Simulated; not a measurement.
Q: Ag (fcc (Cu type), Fm-3m) is relaxed with r²SCAN+D4 (plane waves, PAW). What lattice parameters of the conventional cell result?

A: a = 4.084 Å.

Measured, for comparison: a (Å) 4.062 [static lattice; 0 K; as given in Daniel Mejia-Rodriguez, S. B. Trickey, Physical review. B. (2018), arXiv:1807.09216] against 4.084. The calculation is for a static lattice.

The cell was relaxed with r²SCAN+D4 under the symmetry of its start. The run is not spin-polarised. The pairwise dispersion correction was not fitted to metals.

Potentials: the later of the program's two PAW sets.
